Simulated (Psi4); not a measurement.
# OF2 (oxygen difluoride): PBE/cc-pVTZ

What is the vertical ionisation energy of OF2 (oxygen difluoride) at PBE/cc-pVTZ? 

Program for the calculation: Psi4 1.11.

2 further runs of the same task are left out: 2 set aside as unsound or not needed.

**Measured values to compare with.**

From NIST CCCBDB, for the gas: dipole moment 0.3 D.

How close the calculation comes is told below.

**1. The system as given**

The species is OF2 (3 atoms), meant as a singlet with charge 0. As SMILES, `FOF`. Geometry: relaxed at PBE0-D4/def2-TZVP.

Bond lengths: F1–O2 1.381 Å, O2–F3 1.381 Å. Angles: F1–O2–F3 103.9°.

**2. The energy at PBE/cc-pVTZ**

calc.in reads:

```
memory 2200 mb

molecule system {
  0 1
  F
  O 1 1.380733
  F 2 1.380745 1 103.90453
  symmetry c1
  no_reorient
  no_com
}

set {
  basis                cc-pVTZ
  reference            rks
  puream               true
  e_convergence        1e-09
  d_convergence        1e-08
  scf_type             pk
  dft_radial_points    99
  dft_spherical_points 590
}

E, wfn = energy("pbe", return_wfn=True)
oeprop(wfn, "LOWDIN_CHARGES", "QUADRUPOLE", "MAYER_INDICES")
```

On the command line:

```sh
$ psi4 calc.in calc.out -n 1
```

calc.out:

```text
[...]
  Running in c1 symmetry.
[...]
  Nuclear repulsion =   74.899333547315663
[...]
  Multiplicity = 1
[...]
  Nalpha       = 13
  Nbeta        = 13
[...]
    Number of basis functions: 90
[...]
   @RKS iter   1:  -274.49996094108860   -2.38565e-01   3.56923e-03 DIIS/ADIIS
[...]
   @RKS iter  10:  -274.52538661308654   -3.49587e-11   6.77519e-09 DIIS
[...]
    Orbital Energies [Eh]
    ---------------------
    Doubly Occupied:
       1A    -24.333568     2A    -24.333565     3A    -18.958434
       4A     -1.251514     5A     -1.135164     6A     -0.853178
       7A     -0.576587     8A     -0.519607     9A     -0.481673
      10A     -0.390860    11A     -0.389337    12A     -0.378783
      13A     -0.264884
[...]
  @RKS Final Energy:  -274.52538661308654
   => Energetics <=
    Nuclear Repulsion Energy =             74.8993335473156634
    One-Electron Energy =                -530.3954416576931408
    Two-Electron Energy =                 210.0191251322691244
    DFT Exchange-Correlation Energy =     -29.0484036349782251
    Empirical Dispersion Energy =           0.0000000000000000
    VV10 Nonlocal Energy =                  0.0000000000000000
    Total Energy =                       -274.5253866130865390
[...]
 Multipole Moments:
 ------------------------------------------------------------------------------------
     Multipole            Electronic (a.u.)      Nuclear  (a.u.)        Total (a.u.)
 ------------------------------------------------------------------------------------
 L = 1.  Multiply by 2.5417464519 to convert [e a0] to [Debye]
 Dipole X            :          0.3136211           -0.3768309           -0.0632098
 Dipole Y            :          0.2454656           -0.2949151           -0.0494495
 Dipole Z            :          0.0000000            0.0000000            0.0000000
 Magnitude           :                                                    0.0802542
 L = 2.  Multiply by 1.3450342976 to convert [e a0^2] to [Debye ang]
 Quadrupole XX       :        -48.4498525           37.7549078          -10.6949447
 Quadrupole XY       :         30.0378255          -29.9290472            0.1087783
[...]
```

Run time: 21 s. Hardware: 1 thread of Intel Xeon at 2.50GHz (Skylake/Cascade Lake), shared host; peak memory 0.73 GiB.

**3. The doublet cation: energy and forces at UPBE/cc-pVTZ**

f2o.inp reads:

```
memory 2.2 GB

molecule m {
  1 2
  F      0.953290    -0.339960     0.488270
  O      0.000520     0.563910     0.062040
  F     -0.953810    -0.223960    -0.550310
  symmetry c1
}

set {
  basis                cc-pVTZ
  reference            uks
  puream               true
  e_convergence        1e-09
  d_convergence        1e-08
  scf_type             pk
  dft_radial_points    99
  dft_spherical_points 590
  maxiter              100
}

result, w = gradient("pbe", return_wfn=True)
```

On the command line:

```sh
$ psi4 -n 1 f2o.inp f2o.out
```

f2o.out:

```text
[...]
  Running in c1 symmetry.
[...]
  Nuclear repulsion =   74.899326329014286
[...]
  Multiplicity = 2
[...]
  Nalpha       = 13
  Nbeta        = 12
[...]
    Number of basis functions: 90
[...]
   @UKS iter   1:  -273.99460171073042    2.66794e-01   5.17369e-03 DIIS/ADIIS
[...]
   @UKS iter  12:  -274.06945941005608   -4.17799e-11   7.68362e-09 DIIS
[...]
   @S^2 Observed:                7.515497829E-01
[...]
    Orbital Energies [Eh]
    ---------------------
    Alpha Occupied:
       1A    -24.758390     2A    -24.758386     3A    -19.447909
       4A     -1.664642     5A     -1.532589     6A     -1.270906
       7A     -0.975372     8A     -0.918886     9A     -0.909174
      10A     -0.791253    11A     -0.773345    12A     -0.757335
      13A     -0.707281
    Alpha Virtual:
      14A     -0.536175    15A     -0.506137    16A      0.160017
      17A      0.163668    18A      0.166332    19A      0.293317
      20A      0.338831    21A      0.365667    22A      0.388061
      23A      0.401814    24A      0.432320    25A      0.523047
[...]
  @UKS Final Energy:  -274.06945941005608
   => Energetics <=
    Nuclear Repulsion Energy =             74.8993263290142863
    One-Electron Energy =                -519.9498450116869890
    Two-Electron Energy =                 199.5264294288000428
    DFT Exchange-Correlation Energy =     -28.5453701561834272
    Empirical Dispersion Energy =           0.0000000000000000
    VV10 Nonlocal Energy =                  0.0000000000000000
    Total Energy =                       -274.0694594100560835
[...]
 Multipole Moments:
 ------------------------------------------------------------------------------------
     Multipole            Electronic (a.u.)      Nuclear  (a.u.)        Total (a.u.)
 ------------------------------------------------------------------------------------
 L = 1.  Multiply by 2.5417464519 to convert [e a0] to [Debye]
 Dipole X            :         -0.0124268            0.0256463            0.0132195
 Dipole Y            :         -0.2317698            0.4778271            0.2460574
 Dipole Z            :          0.0000000           -0.0000000            0.0000000
 Magnitude           :                                                    0.2464122
[...]
  -Total Gradient:
     Atom            X                  Y                   Z
    ------   -----------------  -----------------  -----------------
       1        0.013398431761    -0.024854335164     0.000000000000
       2        0.002584538658     0.048103053945     0.000000000000
       3       -0.015984636014    -0.023279656785    -0.000000000000
[...]
```

It took 54 s on 1 thread of Intel Xeon at 2.50GHz (Skylake/Cascade Lake), shared host; peak memory 0.73 GiB.

**4. Results**

At PBE/cc-pVTZ:

```
                                          quantity          value
                         singlet OF2: total energy  -274.52539 Eh
                        singlet OF2: dipole moment         0.20 D
                          singlet OF2: HOMO energy       -7.21 eV
                          singlet OF2: LUMO energy       -3.36 eV
                        singlet OF2: HOMO–LUMO gap        3.84 eV
                      doublet cation: total energy  -274.06946 Eh
doublet cation: HOMO energy (highest over α and β)      -19.25 eV
 doublet cation: LUMO energy (lowest over α and β)      -17.61 eV
                              doublet cation: ⟨S²⟩          0.752
          doublet cation: largest force on an atom     2.477 eV/Å
vertical ionisation energy (to the doublet cation)      12.406 eV
```

What this shows: The vertical ionisation energy comes to 12.41 eV (1197 kJ/mol). The negative HOMO energy of the first species, 7.21 eV, lies 5.20 eV below that difference. At PBE/cc-pVTZ: The measured dipole moment is 0.30 D (NIST CCCBDB); the computed value is 0.10 D (32 %) too low.
